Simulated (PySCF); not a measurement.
# pentanal (C₅H₁₀O): electronic excitations at several levels of theory, part 2 of 2

PySCF 2.14.0. Atoms count from 0.

## 5. TDDFT and polarisability: PBE0/6-31G*

Job settings and geometry (Å):

```
{"job": {"kind": "uv", "xc": "PBE0", "basis": "6-31G*"}, "charge": 0, "multiplicity": 1}
C     -2.388250     0.252849    -0.200988
C     -1.123306    -0.274471     0.455484
C      0.150518     0.186376    -0.239456
C      1.417063    -0.303417     0.437668
C      2.689961     0.068603    -0.266474
O      2.751386     0.657040    -1.312728
H     -2.412940     1.354314    -0.193542
H     -3.292503    -0.104533     0.314359
H     -2.454699    -0.069181    -1.252417
H     -1.096216     0.038387     1.514711
H     -1.147831    -1.378865     0.472827
H      0.152064    -0.152177    -1.289067
H      0.172311     1.288302    -0.292221
H      1.497774     0.062780     1.478744
H      1.422833    -1.406574     0.537490
H      3.627475    -0.253390     0.261092
```

With the program's defaults for keys left out, this is: TDDFT PBE0/6-31G*, vertical, gas phase, core orbitals frozen in the response.

Output:

```text
coarse grid: 12720 points
cycle   1  E = -271.3537809644  dE =  5.619e-01  |g| = 7.978e-01  |ddm| = 3.411e+00
cycle   2  E = -270.9614047107  dE =  3.924e-01  |g| = 1.606e+00  |ddm| = 2.433e+00
cycle   3  E = -271.4885608430  dE = -5.272e-01  |g| = 1.560e-01  |ddm| = 1.831e+00
cycle   4  E = -271.4940693268  dE = -5.508e-03  |g| = 5.729e-02  |ddm| = 1.970e-01
cycle   5  E = -271.4948340147  dE = -7.647e-04  |g| = 9.134e-03  |ddm| = 5.851e-02
cycle   6  E = -271.4948519244  dE = -1.791e-05  |g| = 3.277e-03  |ddm| = 9.782e-03
cycle   7  E = -271.4948542828  dE = -2.358e-06  |g| = 7.978e-04  |ddm| = 4.121e-03
final grid: 120968 points
cycle   8  E = -271.4418223637  dE = -2.192e-05  |g| = 1.135e-02  |ddm| = 2.314e-02
cycle   9  E = -271.4417705478  dE =  5.182e-05  |g| = 1.979e-02  |ddm| = 2.598e-02
cycle  10  E = -271.4418504459  dE = -7.990e-05  |g| = 2.719e-03  |ddm| = 1.714e-02
cycle  11  E = -271.4418521007  dE = -1.655e-06  |g| = 1.286e-04  |ddm| = 2.427e-03
cycle  12  E = -271.4418521037  dE = -2.986e-09  |g| = 7.443e-05  |ddm| = 2.194e-04
cycle  13  E = -271.4418521051  dE = -1.379e-09  |g| = 1.425e-05  |ddm| = 8.599e-05
cycle  14  E = -271.4418521051  dE = -4.525e-11  |g| = 3.366e-06  |ddm| = 1.427e-05
converged SCF energy = -271.4418521051

Static polarisability (au): isotropic 55.340, principal 45.040 56.259 64.722

Singlet excitations
state   eV       nm        f      main configurations
  1   4.4543    278.3   0.00008   H->L 0.99
  2   7.8715    157.5   0.00953   H-1->L 0.96
  3   8.0865    153.3   0.00087   H-3->L 0.90
  4   8.1048    153.0   0.00089   H-2->L 0.91
  5   8.6194    143.8   0.02563   H->L+1 0.56, H-4->L 0.34
  6   8.8378    140.3   0.05955   H-4->L 0.54, H->L+1 0.35
  7   9.1420    135.6   0.00423   H-6->L 0.51, H-5->L 0.16, H-9->L 0.14
  8   9.2323    134.3   0.07827   H->L+2 0.74
  9   9.5965    129.2   0.00506   H->L+3 0.96
 10   9.8630    125.7   0.09947   H-5->L 0.50, H->L+2 0.14, H->L+4 0.10

Triplet excitations (Tamm-Dancoff, eV): 3.7885 6.0252 7.7347 7.7842
```

Run time: 12 s. Hardware: 1 thread of Arm Neoverse V2, shared host; peak memory 0.54 GiB.

Key values: HOMO -7.13 eV, LUMO -0.18 eV; lowest singlet 4.45 eV.

## 6. Ultraviolet spectrum: PBE0/def2-SVP

Same as in step 5 but for these lines:

```diff
@@ -1,2 +1,2 @@
-{"job": {"kind": "uv", "xc": "PBE0", "basis": "6-31G*"}, "charge": 0, "multiplicity": 1}
+{"job": {"kind": "uv", "xc": "PBE0", "basis": "def2-SVP"}, "charge": 0, "multiplicity": 1}
 C     -2.388250     0.252849    -0.200988
```

Method: TDDFT PBE0/def2-SVP, vertical, gas phase, core orbitals frozen in the response.

Output:

```text
coarse grid: 12720 points
cycle   1  E = -271.0712482996  dE =  5.185e-01  |g| = 7.793e-01  |ddm| = 3.874e+00
cycle   2  E = -270.6688446734  dE =  4.024e-01  |g| = 1.612e+00  |ddm| = 3.377e+00
cycle   3  E = -271.2003045215  dE = -5.315e-01  |g| = 1.377e-01  |ddm| = 2.627e+00
cycle   4  E = -271.2044488911  dE = -4.144e-03  |g| = 6.050e-02  |ddm| = 2.012e-01
cycle   5  E = -271.2053258145  dE = -8.769e-04  |g| = 8.811e-03  |ddm| = 7.017e-02
cycle   6  E = -271.2053422305  dE = -1.642e-05  |g| = 3.291e-03  |ddm| = 1.071e-02
cycle   7  E = -271.2053446258  dE = -2.395e-06  |g| = 8.003e-04  |ddm| = 5.151e-03
final grid: 120968 points
cycle   8  E = -271.2514565761  dE = -1.751e-05  |g| = 1.146e-02  |ddm| = 2.790e-02
cycle   9  E = -271.2513981350  dE =  5.844e-05  |g| = 2.062e-02  |ddm| = 3.209e-02
cycle  10  E = -271.2514843924  dE = -8.626e-05  |g| = 2.502e-03  |ddm| = 2.253e-02
cycle  11  E = -271.2514858349  dE = -1.443e-06  |g| = 1.156e-04  |ddm| = 2.656e-03
cycle  12  E = -271.2514858375  dE = -2.546e-09  |g| = 6.632e-05  |ddm| = 2.629e-04
cycle  13  E = -271.2514858386  dE = -1.093e-09  |g| = 1.198e-05  |ddm| = 8.293e-05
cycle  14  E = -271.2514858386  dE = -3.286e-11  |g| = 2.848e-06  |ddm| = 1.497e-05
converged SCF energy = -271.2514858386

Static polarisability (au): isotropic 57.206, principal 46.613 58.083 66.921

Singlet excitations
state   eV       nm        f      main configurations
  1   4.4233    280.3   0.00012   H->L 0.99
  2   7.7419    160.1   0.00903   H-1->L 0.92
  3   7.9285    156.4   0.01088   H->L+1 0.84
  4   8.0274    154.5   0.00162   H-2->L 0.71, H-3->L 0.20
  5   8.0713    153.6   0.00020   H-3->L 0.72, H-2->L 0.22
  6   8.4222    147.2   0.08291   H->L+2 0.75, H->L+1 0.09, H->L+4 0.08
  7   8.6850    142.8   0.06039   H-4->L 0.79
  8   8.8186    140.6   0.00649   H->L+3 0.97
  9   9.0900    136.4   0.00195   H-6->L 0.53, H-5->L 0.15, H-9->L 0.14
 10   9.1741    135.1   0.14747   H->L+4 0.80, H->L+2 0.08

Triplet excitations (Tamm-Dancoff, eV): 3.7419 6.0111 7.6284 7.6634
```

It took 16 s on 1 thread of Arm Neoverse V2, shared host; peak memory 0.64 GiB.

In short: HOMO -7.28 eV, LUMO -0.37 eV; lowest singlet 4.42 eV.

## 7. TDDFT and polarisability: PBE0/def2-TZVP

Same as in step 6 but for these lines:

```diff
@@ -1,2 +1,2 @@
-{"job": {"kind": "uv", "xc": "PBE0", "basis": "def2-SVP"}, "charge": 0, "multiplicity": 1}
+{"job": {"kind": "uv", "xc": "PBE0", "basis": "def2-TZVP"}, "charge": 0, "multiplicity": 1}
 C     -2.388250     0.252849    -0.200988
```

Method: TDDFT PBE0/def2-TZVP, vertical, gas phase, core orbitals frozen in the response.

Output:

```text
coarse grid: 12720 points
cycle   1  E = -271.4203837636  dE =  5.504e-01  |g| = 8.107e-01  |ddm| = 2.749e+00
cycle   2  E = -270.9938963746  dE =  4.265e-01  |g| = 1.683e+00  |ddm| = 5.937e+00
cycle   3  E = -271.5522006320  dE = -5.583e-01  |g| = 1.627e-01  |ddm| = 5.186e+00
cycle   4  E = -271.5576354159  dE = -5.435e-03  |g| = 6.916e-02  |ddm| = 1.633e-01
cycle   5  E = -271.5587220224  dE = -1.087e-03  |g| = 1.042e-02  |ddm| = 6.449e-02
cycle   6  E = -271.5587442323  dE = -2.221e-05  |g| = 3.874e-03  |ddm| = 1.041e-02
cycle   7  E = -271.5587474623  dE = -3.230e-06  |g| = 9.020e-04  |ddm| = 7.374e-03
final grid: 120968 points
cycle   8  E = -271.5477654350  dE = -6.112e-05  |g| = 1.198e-02  |ddm| = 6.473e-02
cycle   9  E = -271.5477051596  dE =  6.028e-05  |g| = 2.153e-02  |ddm| = 2.884e-02
cycle  10  E = -271.5477932721  dE = -8.811e-05  |g| = 2.795e-03  |ddm| = 2.271e-02
cycle  11  E = -271.5477949017  dE = -1.630e-06  |g| = 2.267e-04  |ddm| = 3.266e-03
cycle  12  E = -271.5477949132  dE = -1.140e-08  |g| = 1.010e-04  |ddm| = 3.649e-04
cycle  13  E = -271.5477949155  dE = -2.398e-09  |g| = 2.367e-05  |ddm| = 1.350e-04
cycle  14  E = -271.5477949157  dE = -1.247e-10  |g| = 3.894e-06  |ddm| = 2.140e-05
converged SCF energy = -271.5477949157

Static polarisability (au): isotropic 64.145, principal 52.216 64.748 75.470

Singlet excitations
state   eV       nm        f      main configurations
  1   4.3931    282.2   0.00017   H->L 0.99
  2   7.3422    168.9   0.00574   H->L+1 0.90
  3   7.6127    162.9   0.01129   H-1->L 0.95
  4   7.8732    157.5   0.00187   H-2->L 0.70, H-3->L 0.21
  5   7.8920    157.1   0.00019   H-3->L 0.71, H-2->L 0.23
  6   7.9156    156.6   0.05656   H->L+2 0.82, H->L+4 0.09
  7   8.4202    147.2   0.00941   H->L+3 0.96
  8   8.4967    145.9   0.08261   H-4->L 0.88
  9   8.5900    144.3   0.12476   H->L+4 0.84
 10   8.7439    141.8   0.00660   H->L+5 0.84, H->L+6 0.09

Triplet excitations (Tamm-Dancoff, eV): 3.7466 6.0070 7.1773 7.4959
```

It took 39 s on 1 thread of Arm Neoverse V2, shared host; peak memory 1 GiB.

Key values: HOMO -7.38 eV, LUMO -0.56 eV; lowest singlet 4.39 eV.

## 8. TDDFT and polarisability: PBE0/aug-cc-pVDZ

Same as in step 7 but for these lines:

```diff
@@ -1,2 +1,2 @@
-{"job": {"kind": "uv", "xc": "PBE0", "basis": "def2-TZVP"}, "charge": 0, "multiplicity": 1}
+{"job": {"kind": "uv", "xc": "PBE0", "basis": "aug-cc-pVDZ"}, "charge": 0, "multiplicity": 1}
 C     -2.388250     0.252849    -0.200988
```

Method: TDDFT PBE0/aug-cc-pVDZ, vertical, gas phase, core orbitals frozen in the response.

Output:

```text
coarse grid: 12720 points
cycle   1  E = -271.3404998949  dE =  5.824e-01  |g| = 7.699e-01  |ddm| = 8.940e+00
cycle   2  E = -270.9302203627  dE =  4.103e-01  |g| = 1.618e+00  |ddm| = 3.945e+00
cycle   3  E = -271.4661091807  dE = -5.359e-01  |g| = 1.513e-01  |ddm| = 2.807e+00
cycle   4  E = -271.4710996262  dE = -4.990e-03  |g| = 6.150e-02  |ddm| = 4.129e-01
cycle   5  E = -271.4720004723  dE = -9.008e-04  |g| = 9.050e-03  |ddm| = 1.324e-01
cycle   6  E = -271.4720180585  dE = -1.759e-05  |g| = 3.500e-03  |ddm| = 2.440e-02
cycle   7  E = -271.4720208346  dE = -2.776e-06  |g| = 8.091e-04  |ddm| = 7.913e-03
final grid: 120968 points
cycle   8  E = -271.4798573950  dE = -2.476e-05  |g| = 1.143e-02  |ddm| = 2.159e-01
cycle   9  E = -271.4798030167  dE =  5.438e-05  |g| = 2.012e-02  |ddm| = 5.318e-02
cycle  10  E = -271.4798854897  dE = -8.247e-05  |g| = 2.835e-03  |ddm| = 2.957e-02
cycle  11  E = -271.4798872751  dE = -1.785e-06  |g| = 1.453e-04  |ddm| = 4.914e-03
cycle  12  E = -271.4798872789  dE = -3.805e-09  |g| = 9.488e-05  |ddm| = 6.299e-04
cycle  13  E = -271.4798872812  dE = -2.280e-09  |g| = 1.688e-05  |ddm| = 2.547e-04
cycle  14  E = -271.4798872813  dE = -6.662e-11  |g| = 3.339e-06  |ddm| = 5.209e-05
converged SCF energy = -271.4798872813

Static polarisability (au): isotropic 67.301, principal 54.546 68.055 79.300

Singlet excitations
state   eV       nm        f      main configurations
  1   4.3532    284.8   0.00028   H->L 0.98
  2   6.3215    196.1   0.02033   H->L+1 0.86, H->L+2 0.08
  3   6.7717    183.1   0.02784   H->L+2 0.80, H->L+5 0.12
  4   6.9333    178.8   0.00556   H->L+3 0.95
  5   7.0301    176.4   0.00108   H->L+4 0.86
  6   7.3095    169.6   0.04868   H->L+5 0.82, H->L+2 0.11
  7   7.5125    165.0   0.01287   H-1->L 0.95
  8   7.7336    160.3   0.00480   H->L+7 0.77, H->L+4 0.08
  9   7.7442    160.1   0.00286   H->L+6 0.79
 10   7.7918    159.1   0.00276   H-2->L 0.71, H-3->L 0.17

Triplet excitations (Tamm-Dancoff, eV): 3.7136 6.0161 6.1834 6.6782
```

Wall time 34 s (1 thread of Arm Neoverse V2, shared host); peak memory 0.89 GiB.

This run: HOMO -7.38 eV, LUMO -0.65 eV; lowest singlet 4.35 eV.

## 9. Comparing the runs: electronic excitations

Excitations and ground-state properties, with basis size and wall time:

```tsv
run	lowest singlet (eV)	brightest (eV)	f	gap (eV)	α (Å³)	μ (D)	functions	time
wB97X-D/def2-SVPD	4.40	9.15	0.119	10.62	9.69	2.85	203	66 s
LC-wPBE/def2-SVPD	4.36	8.90	0.124	12.07	9.44	2.86	203	72 s
PBE0/6-31G*	4.45	9.86	0.099	6.95	8.20	2.55	104	12 s
PBE0/def2-SVP	4.42	9.17	0.147	6.91	8.48	2.55	134	16 s
PBE0/def2-TZVP	4.39	8.59	0.125	6.83	9.51	2.70	246	39 s
PBE0/aug-cc-pVDZ	4.35	7.31	0.049	6.73	9.97	2.75	228	34 s
```

Measured dipole: 2.57 D (unstated (gas or solution; conformer average); Muller, Mokrushina, Arlt, J. Chem. Eng. Data 57 (2012) 1231, supporting information).

## 10. Summary of results

This closing draws on all 2 parts.

| quantity | value |
| --- | --- |
| point group | C1 |
| rotational constants (main isotopes) | 10.45, 1.47, 1.33 GHz |
| lowest singlet (wB97X-D/def2-SVPD) | 4.40 eV (282 nm), f = 0.000 |
| brightest single state of those computed | state 10, 9.15 eV, f = 0.119 |
| lowest triplet | 3.84 eV |
| vertical ionisation energy (ΔSCF) | 9.91 eV |
| range of the lowest singlet | 4.35 to 4.45 eV |

In words: Single values in the summary come from the first run of each kind that ended normally (wB97X-D/def2-SVPD), which need not be the best level. The start was shaken at random, so part of the energy gained undoes that. The optimisation took 7 steps and gained 0.969 eV; among the close pairs (by a distance rule), C2–C3 changed most, from 1.661 to 1.517 Å. The first singlet state (HOMO→LUMO 0.98) lies at 4.40 eV and is dark; of the 10 states computed, the strongest absorption comes from state 10 at 9.15 eV (the last computed, so partners may be missing). The lowest triplet lies 0.56 eV below the lowest singlet (triplets in Tamm-Dancoff, singlets in full TDDFT). ΔSCF puts the ionisation energy at 9.91 eV, 0.51 eV above −ε(HOMO). The dipole moment, 2.85 D, compares with 2.57 D measured (one conformer here). The lowest singlet runs from 4.35 eV (PBE0/aug-cc-pVDZ) to 4.45 eV (PBE0/6-31G*), while the orbital gap spans 6.73 to 12.07 eV. The lowest state need not be the same one in every run. The runs solved for a few states only, so the brightest column depends on that window. For the measured dipole, PBE0/6-31G* misses least (0.02 D, 12 s) and LC-wPBE/def2-SVPD most (0.29 D, 72 s). One molecule ranks no method: errors cancel, and vibration and temperature are missing from all runs.
